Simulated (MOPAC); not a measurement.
Input file for MOPAC: PM3 on CH3NO (SMILES NC=O), a point of a torsion scan.

```
PM3 1SCF PRECISE CHARGE=0 THREADS=1
CH3NO

N     -0.68210904 1    -0.07758687 1    -0.11529685 1
C      0.65577465 1     0.02363525 1     0.04931940 1
O      1.36964613 1    -0.86410320 1     0.42948147 1
H     -1.15981802 1    -0.82613975 1     0.36364821 1
H     -1.23044461 1     0.73468409 1    -0.34077961 1
H      1.04489869 1     0.99949923 1    -0.29818135 1
```

Program output:

```
*******************************************************************************
 **                                                                           **
 **                              MOPAC v23.2.5                                **
 **                                                                           **
 *******************************************************************************
 ** MOPAC's Digital Object Identifier: https://doi.org/10.5281/zenodo.6511958 **
 **                                                                           **
 ** Please cite the open-source release paper for use of this MOPAC version:  **
 ** J. E. Moussa and J. J. P. Stewart (2026)                                  **
 ** MOPAC: An open-source semiempirical molecular orbital program             **
 ** J. Open Source Softw., 11(119), 8025, https://doi.org/10.21105/joss.08025 **
 *******************************************************************************

                              PM3 CALCULATION RESULTS

 *******************************************************************************
 *  PM3        - The PM3 Hamiltonian to be used
 *
 *
 *
 *                 CHARGE ON SYSTEM = 0
 *
 *
 *
 *  PRECISE    - TIGHTER CRITERIA TO BE USED
 *  1SCF       - DO 1 SCF AND THEN STOP
 *  THREADS=1  - MULTI-THREADING NOT USED
 *  T=         - A TIME OF 172800.0 SECONDS REQUESTED
 *  DUMP=N     - RESTART FILE WRITTEN EVERY 7200.0 SECONDS REQUESTED
 *******************************************************************************
PM3 1SCF PRECISE CHARGE=0 THREADS=1
 CH3NO

   ATOM   CHEMICAL          X               Y               Z
  NUMBER   SYMBOL      (ANGSTROMS)     (ANGSTROMS)     (ANGSTROMS)

     1       N         -0.68210904  *  -0.07758687  *  -0.11529685  *
     2       C          0.65577465  *   0.02363525  *   0.04931940  *
     3       O          1.36964613  *  -0.86410320  *   0.42948147  *
     4       H         -1.15981802  *  -0.82613975  *   0.36364821  *
     5       H         -1.23044461  *   0.73468409  *  -0.34077961  *
     6       H          1.04489869  *   0.99949923  *  -0.29818135  *



          CARTESIAN COORDINATES

    NO.       ATOM           X           Y           Z

     1         N         -0.6821     -0.0776     -0.1153
     2         C          0.6558      0.0236      0.0493
     3         O          1.3696     -0.8641      0.4295
     4         H         -1.1598     -0.8261      0.3636
     5         H         -1.2304      0.7347     -0.3408
     6         H          1.0449      0.9995     -0.2982

  H: (PM3): J. J. P. STEWART, J. COMP. CHEM. 10, 209 (1989).
  C: (PM3): J. J. P. STEWART, J. COMP. CHEM. 10, 209 (1989).
  N: (PM3): J. J. P. STEWART, J. COMP. CHEM. 10, 209 (1989).
  O: (PM3): J. J. P. STEWART, J. COMP. CHEM. 10, 209 (1989).

           Empirical Formula: C H3 N O  =     6 atoms



      MOLECULAR POINT GROUP   :   C1


      RHF CALCULATION, NO. OF DOUBLY OCCUPIED LEVELS = 9


 -------------------------------------------------------------------------------
 PM3 1SCF PRECISE CHARGE=0 THREADS=1
 CH3NO



     1SCF WAS SPECIFIED, SO BFGS WAS NOT USED
     SCF FIELD WAS ACHIEVED


                              PM3 CALCULATION
                                                       MOPAC v23.2.5 Linux




          FINAL HEAT OF FORMATION =        -36.91281 KCAL/MOL =    -154.44318 KJ/MOL


          COSMO AREA              =         75.09 SQUARE ANGSTROMS
          COSMO VOLUME            =         56.28 CUBIC ANGSTROMS

          IONIZATION POTENTIAL    =         10.060181 EV
          HOMO LUMO ENERGIES (EV) =        -10.060  1.366
          NO. OF FILLED LEVELS    =          9
          MOLECULAR WEIGHT        =         45.0408         POINT GROUP:  C1

          MOLECULAR DIMENSIONS (Angstroms)

            Atom       Atom       Distance
            H     5    O     3     3.14800
            H     6    H     4     2.84537
            H     6    N     1     0.17513


          SCF CALCULATIONS        =          1





   ATOM   CHEMICAL          X               Y               Z
  NUMBER   SYMBOL      (ANGSTROMS)     (ANGSTROMS)     (ANGSTROMS)

     1       N         -0.68210904  *  -0.07758687  *  -0.11529685  *
     2       C          0.65577465  *   0.02363525  *   0.04931940  *
     3       O          1.36964613  *  -0.86410320  *   0.42948147  *
     4       H         -1.15981802  *  -0.82613975  *   0.36364821  *
     5       H         -1.23044461  *   0.73468409  *  -0.34077961  *
     6       H          1.04489869  *   0.99949923  *  -0.29818135  *

                             CARTESIAN COORDINATES

   1    N       -0.682109040    -0.077586870    -0.115296850
   2    C        0.655774650     0.023635250     0.049319400
   3    O        1.369646130    -0.864103200     0.429481470
   4    H       -1.159818020    -0.826139750     0.363648210
   5    H       -1.230444610     0.734684090    -0.340779610
   6    H        1.044898690     0.999499230    -0.298181350


           Empirical Formula: C H3 N O  =     6 atoms



      MOLECULAR POINT GROUP   :   C1


                  EIGENVALUES
 -37.93230 -30.97520 -21.37402 -18.30468 -16.91183 -14.69203 -14.53565 -10.74087
 -10.06018   1.36636   1.73747   3.18530   4.56541   5.77423   7.41359


              NET ATOMIC CHARGES AND DIPOLE CONTRIBUTIONS

  ATOM NO.   TYPE          CHARGE      No. of ELECS.   s-Pop       p-Pop
    1          N          -0.018748        5.0187     1.32135     3.69740
    2          C           0.225943        3.7741     1.18637     2.58768
    3          O          -0.382195        6.3822     1.85972     4.52248
    4          H           0.060550        0.9395     0.93945
    5          H           0.065174        0.9348     0.93483
    6          H           0.049276        0.9507     0.95072
 DIPOLE           X         Y         Z       TOTAL
 POINT-CHG.    -2.216     1.845    -0.796     2.992
 HYBRID        -0.434     0.466     0.364     0.734
 SUM           -2.651     2.311    -0.432     3.543


          ATOMIC ORBITAL ELECTRON POPULATIONS

     Atom    s        px        py        pz
    1  N   1.32135   0.98600   1.11129   1.60011
    2  C   1.18637   0.87939   0.90813   0.80016
    3  O   1.85972   1.61875   1.47178   1.43195
    4  H   0.93945
    5  H   0.93483
    6  H   0.95072

 **********************
 *                    *
 * JOB ENDED NORMALLY *
 *                    *
 **********************




 == MOPAC DONE ==
```

The run finished.

Cost: roughly 0.03 core-seconds.
